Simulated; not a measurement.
**NH2O (doublet): PBE, BLYP, r2SCAN, B97M-V, PBE0, B3LYP, wB97M-V, B2PLYP over vertical spin and charge gaps, def2-QZVPP**

How well do these functionals follow the top wave-function level for NH2O (doublet) over vertical spin and charge gaps?

Computed with an electronic-structure code, Gaussian basis. Level: def2-QZVPP, all electrons in the functionals, frozen cores in the correlation of double hybrids and RPA.

The runs, in order: PBE, BLYP, r2SCAN, B97M-V, PBE0, B3LYP, wB97M-V, B2PLYP, at charge 0, doublet; charge 0, quartet; charge 1, singlet; charge 1, triplet.

2 further runs of the same task are left out: 2 set aside as unsound or not needed.

### 1 The system

The geometry is a PBE0/def2-TZVP stationary point (not a proven minimum).

4 atoms, charge 0, spin multiplicity 2.

Atoms are counted from 1 here; the program's logs count them from 0.

Bond lengths: N1–O2 1.262 Å, N1–H3 1.014 Å, N1–H4 1.014 Å. Angles: O2–N1–H3 120.2°, O2–N1–H4 120.2°, H3–N1–H4 119.6°.

As a file:

```tsv
atom	x (Å)	y (Å)	z (Å)
N1	0.0000	0.0000	0.5984
O2	0.0000	0.0000	-0.6635
H3	0.0000	0.8762	1.1083
H4	0.0000	-0.8762	1.1083
```

No dispersion term is added; B97M-V, wB97M-V hold VV10 nonlocal correlation. B3LYP takes the VWN-RPA correlation.

The geometry shown and the zero of energy belong to the point charge 0, doublet. The yardstick, UCCSD(T), and other wave-function levels (R restricted, U unrestricted, valence and pair active spaces) come from earlier runs.

### 2 PBE, charge 0, doublet

in.yaml reads:

```yaml
crystal:
  periodic: [false, false, false]
  atoms:
    - {symbol: N, position_ang: [0.000000, 0.000000, 0.598418]}
    - {symbol: O, position_ang: [0.000000, 0.000000, -0.663532]}
    - {symbol: H, position_ang: [0.000000, 0.876220, 1.108323]}
    - {symbol: H, position_ang: [0.000000, -0.876220, 1.108323]}
basis:
  gaussian: {orbitals: "def2-QZVPP.json"}
magnetization: {spin_polarized: true, initial_magnetization: 1}
hamiltonian: {xc: {name: PBE}}
output: {orbitals: {seedname: orbitals}}
```

On the command line:

```sh
$ dft run in.yaml --threads 1 --pin off --events-out ev --progress --plain --max-ram 2393MiB
```

Output:

```text
Functional definition: PBE
  name "PBE"
  cite "Perdew, Burke & Ernzerhof, Phys. Rev. Lett. 77, 3865 (1996) doi:10.1103/PhysRevLett.77.3865"
  parent pbe
  parameter kappa = 0.804
  parameter beta = 0.06672455060314922
  exchange = pbe_x(kappa = kappa, mu = beta*pi^2/3)
  correlation = pbe_c(beta = beta)
481 factors; their error is unknown
mean field evaluation 1: about -3561.0028 eV, gradient 3.4e1 eV
mean field evaluation 2: about -3553.5763 eV, gradient 5.5e1 eV
mean field evaluation 4: about -3565.1048 eV, gradient 7.0e0 eV
mean field evaluation 8: about -3565.2659 eV, gradient 1.2e-2 eV
mean field -3565.26588827 eV, -131.0211047699 hartree, gradient 2.4e-5 eV, S^2 0.752368; 0 other end points of the search recorded, 0 dependent functions left out
reference -3565.26591968 eV, -131.0211059241 hartree; 9, 8 occupied and 165, 166 virtual orbitals, 481 factors
Total energy: -3565.26591968 eV, -131.0211059241 hartree
```

Wall time 1.4 s (1 thread of Intel Xeon 6975P-C, shared host).

From the report: ⟨S²⟩ of the determinant 0.752 (pure doublet: 0.75).

### 3 PBE, charge 0, quartet

in.yaml, as its differences from that of step 2:

```diff
@@ -9,3 +9,3 @@
   gaussian: {orbitals: "def2-QZVPP.json"}
-magnetization: {spin_polarized: true, initial_magnetization: 1}
+magnetization: {spin_polarized: true, initial_magnetization: 3}
 hamiltonian: {xc: {name: PBE}}
```

Same command.

Output (excerpt; [...] marks lines left out):

```text
Functional definition: PBE
  name "PBE"
  cite "Perdew, Burke & Ernzerhof, Phys. Rev. Lett. 77, 3865 (1996) doi:10.1103/PhysRevLett.77.3865"
  parent pbe
[...]
481 factors; their error is unknown
[...]
mean field -3558.90745462 eV, -130.7874366431 hartree, gradient 1.4e-5 eV, S^2 3.754151; 1 other end points of the search recorded, 0 dependent functions left out
reference -3558.90748509 eV, -130.7874377630 hartree; 10, 7 occupied and 164, 167 virtual orbitals, 481 factors
Total energy: -3558.90748509 eV, -130.7874377630 hartree
```

It took 2.4 s on 1 thread of Intel Xeon 6975P-C, shared host.

From the report: ⟨S²⟩ of the determinant 3.754 (pure quartet: 3.75).

From charge 0, doublet: +146.6 kcal/mol.

### 4 PBE, charge 1, singlet

in.yaml, as its differences from that of step 3:

```diff
@@ -9,3 +9,4 @@
   gaussian: {orbitals: "def2-QZVPP.json"}
-magnetization: {spin_polarized: true, initial_magnetization: 3}
+total_charge: 1
+magnetization: {spin_polarized: true, initial_magnetization: 0}
 hamiltonian: {xc: {name: PBE}}
```

Same command.

Output (excerpt; [...] marks lines left out):

```text
Functional definition: PBE
  name "PBE"
  cite "Perdew, Burke & Ernzerhof, Phys. Rev. Lett. 77, 3865 (1996) doi:10.1103/PhysRevLett.77.3865"
  parent pbe
[...]
481 factors; their error is unknown
[...]
mean field -3555.77817656 eV, -130.6724377956 hartree, gradient 1.6e-5 eV, S^2 0.000000; 4 other end points of the search recorded, 0 dependent functions left out
reference -3555.77820014 eV, -130.6724386620 hartree; 8, 8 occupied and 166, 166 virtual orbitals, 481 factors
Total energy: -3555.77820014 eV, -130.6724386620 hartree
```

It took 3 s on 1 thread of Intel Xeon 6975P-C, shared host.

From the report: ⟨S²⟩ of the determinant 0.000 (pure singlet: 0.00).

From charge 0, doublet: +218.8 kcal/mol.

### 5 PBE, charge 1, triplet

in.yaml, as its differences from that of step 4:

```diff
@@ -10,3 +10,3 @@
 total_charge: 1
-magnetization: {spin_polarized: true, initial_magnetization: 0}
+magnetization: {spin_polarized: true, initial_magnetization: 2}
 hamiltonian: {xc: {name: PBE}}
```

Launched as before.

Output (excerpt; [...] marks lines left out):

```text
Functional definition: PBE
  name "PBE"
  cite "Perdew, Burke & Ernzerhof, Phys. Rev. Lett. 77, 3865 (1996) doi:10.1103/PhysRevLett.77.3865"
  parent pbe
[...]
481 factors; their error is unknown
[...]
mean field -3554.50086676 eV, -130.6254975264 hartree, gradient 4.4e-5 eV, S^2 2.003707; 0 other end points of the search recorded, 0 dependent functions left out
reference -3554.50089093 eV, -130.6254984145 hartree; 9, 7 occupied and 165, 167 virtual orbitals, 481 factors
Total energy: -3554.50089093 eV, -130.6254984145 hartree
```

Wall time 1.4 s (1 thread of Intel Xeon 6975P-C, shared host).

From the report: ⟨S²⟩ of the determinant 2.004 (pure triplet: 2.00).

From charge 0, doublet: +248.2 kcal/mol.

### 6 BLYP, charge 0, doublet

in.yaml, as its differences from that of step 5:

```diff
@@ -9,5 +9,3 @@
   gaussian: {orbitals: "def2-QZVPP.json"}
-total_charge: 1
-magnetization: {spin_polarized: true, initial_magnetization: 2}
-hamiltonian: {xc: {name: PBE}}
-output: {orbitals: {seedname: orbitals}}
+magnetization: {spin_polarized: true, initial_magnetization: 1}
+hamiltonian: {xc: {name: BLYP}}
```

The command is unchanged.

Output (excerpt; [...] marks lines left out):

```text
Functional definition: BLYP
  name "BLYP"
  cite "Becke, Phys. Rev. A 38, 3098 (1988) doi:10.1103/PhysRevA.38.3098"
  cite "Lee, Yang & Parr, Phys. Rev. B 37, 785 (1988) doi:10.1103/PhysRevB.37.785"
[...]
481 factors; their error is unknown
[...]
mean field -3568.48537393 eV, -131.1394186857 hartree, gradient 2.0e-5 eV, S^2 0.752605; 0 other end points of the search recorded, 0 dependent functions left out
reference -3568.48563374 eV, -131.1394282334 hartree; 9, 8 occupied and 165, 166 virtual orbitals, 481 factors
Total energy: -3568.48563374 eV, -131.1394282334 hartree
```

Run time: 1.6 s. Hardware: 1 thread of Intel Xeon 6975P-C, shared host.

From the report: ⟨S²⟩ of the determinant 0.753 (pure doublet: 0.75).

### 7 BLYP, charge 0, quartet

in.yaml, as its differences from that of step 6:

```diff
@@ -9,3 +9,3 @@
   gaussian: {orbitals: "def2-QZVPP.json"}
-magnetization: {spin_polarized: true, initial_magnetization: 1}
+magnetization: {spin_polarized: true, initial_magnetization: 3}
 hamiltonian: {xc: {name: BLYP}}
```

Same command.

Output (excerpt; [...] marks lines left out):

```text
Functional definition: BLYP
  name "BLYP"
  cite "Becke, Phys. Rev. A 38, 3098 (1988) doi:10.1103/PhysRevA.38.3098"
  cite "Lee, Yang & Parr, Phys. Rev. B 37, 785 (1988) doi:10.1103/PhysRevB.37.785"
[...]
481 factors; their error is unknown
[...]
mean field -3562.12760967 eV, -130.9057751586 hartree, gradient 2.7e-5 eV, S^2 3.754483; 1 other end points of the search recorded, 0 dependent functions left out
reference -3562.12784897 eV, -130.9057839525 hartree; 10, 7 occupied and 164, 167 virtual orbitals, 481 factors
Total energy: -3562.12784897 eV, -130.9057839525 hartree
```

Wall time 2.2 s (1 thread of Intel Xeon 6975P-C, shared host).

From the report: ⟨S²⟩ of the determinant 3.754 (pure quartet: 3.75).

From charge 0, doublet: +146.6 kcal/mol.

### 8 BLYP, charge 1, singlet

in.yaml, as its differences from that of step 7:

```diff
@@ -9,3 +9,4 @@
   gaussian: {orbitals: "def2-QZVPP.json"}
-magnetization: {spin_polarized: true, initial_magnetization: 3}
+total_charge: 1
+magnetization: {spin_polarized: true, initial_magnetization: 0}
 hamiltonian: {xc: {name: BLYP}}
```

The command is unchanged.

Output (excerpt; [...] marks lines left out):

```text
Functional definition: BLYP
  name "BLYP"
  cite "Becke, Phys. Rev. A 38, 3098 (1988) doi:10.1103/PhysRevA.38.3098"
  cite "Lee, Yang & Parr, Phys. Rev. B 37, 785 (1988) doi:10.1103/PhysRevB.37.785"
[...]
481 factors; their error is unknown
[...]
mean field -3559.07428232 eV, -130.7935674482 hartree, gradient 1.0e-5 eV, S^2 0.000000; 4 other end points of the search recorded, 0 dependent functions left out
reference -3559.07448281 eV, -130.7935748159 hartree; 8, 8 occupied and 166, 166 virtual orbitals, 481 factors
Total energy: -3559.07448281 eV, -130.7935748159 hartree
```

Wall time 4.2 s (1 thread of Intel Xeon 6975P-C, shared host); peak memory 0.28 GiB.

From the report: ⟨S²⟩ of the determinant 0.000 (pure singlet: 0.00).

From charge 0, doublet: +217.0 kcal/mol.

### 9 BLYP, charge 1, triplet

in.yaml, as its differences from that of step 8:

```diff
@@ -10,3 +10,3 @@
 total_charge: 1
-magnetization: {spin_polarized: true, initial_magnetization: 0}
+magnetization: {spin_polarized: true, initial_magnetization: 2}
 hamiltonian: {xc: {name: BLYP}}
```

The command is unchanged.

Output (excerpt; [...] marks lines left out):

```text
Functional definition: BLYP
  name "BLYP"
  cite "Becke, Phys. Rev. A 38, 3098 (1988) doi:10.1103/PhysRevA.38.3098"
  cite "Lee, Yang & Parr, Phys. Rev. B 37, 785 (1988) doi:10.1103/PhysRevB.37.785"
[...]
481 factors; their error is unknown
[...]
mean field -3557.76347583 eV, -130.7453961982 hartree, gradient 2.9e-5 eV, S^2 2.003897; 0 other end points of the search recorded, 0 dependent functions left out
reference -3557.76367885 eV, -130.7454036587 hartree; 9, 7 occupied and 165, 167 virtual orbitals, 481 factors
Total energy: -3557.76367885 eV, -130.7454036587 hartree
```

Run time: 1.6 s. Hardware: 1 thread of Intel Xeon 6975P-C, shared host.

From the report: ⟨S²⟩ of the determinant 2.004 (pure triplet: 2.00).

From charge 0, doublet: +247.3 kcal/mol.

### 10 r2SCAN, charge 0, doublet

in.yaml, as its differences from that of step 9:

```diff
@@ -9,4 +9,3 @@
   gaussian: {orbitals: "def2-QZVPP.json"}
-total_charge: 1
-magnetization: {spin_polarized: true, initial_magnetization: 2}
-hamiltonian: {xc: {name: BLYP}}
+magnetization: {spin_polarized: true, initial_magnetization: 1}
+hamiltonian: {xc: {name: r2SCAN}}
```

The command is unchanged.

Output (excerpt; [...] marks lines left out):

```text
Functional definition: r2SCAN
  name "r2SCAN"
  cite "Furness, Kaplan, Ning, Perdew & Sun, J. Phys. Chem. Lett. 11, 8208 (2020) doi:10.1021/acs.jpclett.0c02405"
  cite "Furness, Kaplan, Ning, Perdew & Sun, J. Phys. Chem. Lett. 11, 9248 (2020) doi:10.1021/acs.jpclett.0c03077"
  parent r2scan
[...]
481 factors; their error is unknown
[...]
mean field -3567.16183725 eV, -131.0907796098 hartree, gradient 7.7e-5 eV, S^2 0.755309; 0 other end points of the search recorded, 0 dependent functions left out
reference -3567.16184725 eV, -131.0907799774 hartree; 9, 8 occupied and 165, 166 virtual orbitals, 481 factors
Total energy: -3567.16184725 eV, -131.0907799774 hartree
```

Wall time 2 s (1 thread of Intel Xeon 6975P-C, shared host); peak memory 0.25 GiB.

From the report: ⟨S²⟩ of the determinant 0.755 (pure doublet: 0.75).

### 11 r2SCAN, charge 0, quartet

in.yaml, as its differences from that of step 10:

```diff
@@ -9,3 +9,3 @@
   gaussian: {orbitals: "def2-QZVPP.json"}
-magnetization: {spin_polarized: true, initial_magnetization: 1}
+magnetization: {spin_polarized: true, initial_magnetization: 3}
 hamiltonian: {xc: {name: r2SCAN}}
```

Launched as before.

Output (excerpt; [...] marks lines left out):

```text
Functional definition: r2SCAN
  name "r2SCAN"
  cite "Furness, Kaplan, Ning, Perdew & Sun, J. Phys. Chem. Lett. 11, 8208 (2020) doi:10.1021/acs.jpclett.0c02405"
  cite "Furness, Kaplan, Ning, Perdew & Sun, J. Phys. Chem. Lett. 11, 9248 (2020) doi:10.1021/acs.jpclett.0c03077"
  parent r2scan
[...]
481 factors; their error is unknown
[...]
mean field -3560.92184862 eV, -130.8614642571 hartree, gradient 3.4e-5 eV, S^2 3.759963; 0 other end points of the search recorded, 0 dependent functions left out
reference -3560.92186039 eV, -130.8614646898 hartree; 10, 7 occupied and 164, 167 virtual orbitals, 481 factors
Total energy: -3560.92186039 eV, -130.8614646898 hartree
```

Run time: 2.5 s. Hardware: 1 thread of Intel Xeon 6975P-C, shared host; peak memory 0.25 GiB.

From the report: ⟨S²⟩ of the determinant 3.760 (pure quartet: 3.75).

From charge 0, doublet: +143.9 kcal/mol.

### 12 r2SCAN, charge 1, singlet

in.yaml, as its differences from that of step 11:

```diff
@@ -9,3 +9,4 @@
   gaussian: {orbitals: "def2-QZVPP.json"}
-magnetization: {spin_polarized: true, initial_magnetization: 3}
+total_charge: 1
+magnetization: {spin_polarized: true, initial_magnetization: 0}
 hamiltonian: {xc: {name: r2SCAN}}
```

Launched as before.

Output (excerpt; [...] marks lines left out):

```text
Functional definition: r2SCAN
  name "r2SCAN"
  cite "Furness, Kaplan, Ning, Perdew & Sun, J. Phys. Chem. Lett. 11, 8208 (2020) doi:10.1021/acs.jpclett.0c02405"
  cite "Furness, Kaplan, Ning, Perdew & Sun, J. Phys. Chem. Lett. 11, 9248 (2020) doi:10.1021/acs.jpclett.0c03077"
  parent r2scan
[...]
481 factors; their error is unknown
[...]
mean field -3557.46417642 eV, -130.7343971477 hartree, gradient 7.4e-6 eV, S^2 0.000000; 2 other end points of the search recorded, 0 dependent functions left out
reference -3557.46418416 eV, -130.7343974321 hartree; 8, 8 occupied and 166, 166 virtual orbitals, 481 factors
Total energy: -3557.46418416 eV, -130.7343974321 hartree
```

Wall time 4.6 s (1 thread of Intel Xeon 6975P-C, shared host); peak memory 0.29 GiB.

From the report: ⟨S²⟩ of the determinant 0.000 (pure singlet: 0.00).

From charge 0, doublet: +223.6 kcal/mol.

### 13 r2SCAN, charge 1, triplet

in.yaml, as its differences from that of step 12:

```diff
@@ -10,3 +10,3 @@
 total_charge: 1
-magnetization: {spin_polarized: true, initial_magnetization: 0}
+magnetization: {spin_polarized: true, initial_magnetization: 2}
 hamiltonian: {xc: {name: r2SCAN}}
```

Same command.

Output (excerpt; [...] marks lines left out):

```text
Functional definition: r2SCAN
  name "r2SCAN"
  cite "Furness, Kaplan, Ning, Perdew & Sun, J. Phys. Chem. Lett. 11, 8208 (2020) doi:10.1021/acs.jpclett.0c02405"
  cite "Furness, Kaplan, Ning, Perdew & Sun, J. Phys. Chem. Lett. 11, 9248 (2020) doi:10.1021/acs.jpclett.0c03077"
  parent r2scan
[...]
481 factors; their error is unknown
[...]
mean field -3556.57381683 eV, -130.7016770362 hartree, gradient 2.6e-5 eV, S^2 2.008538; 0 other end points of the search recorded, 0 dependent functions left out
reference -3556.57382429 eV, -130.7016773104 hartree; 9, 7 occupied and 165, 167 virtual orbitals, 481 factors
Total energy: -3556.57382429 eV, -130.7016773104 hartree
```

Wall time 2.4 s (1 thread of Intel Xeon 6975P-C, shared host); peak memory 0.25 GiB.

From the report: ⟨S²⟩ of the determinant 2.009 (pure triplet: 2.00).

From charge 0, doublet: +244.2 kcal/mol.

(Continued in part 2 of 3.)
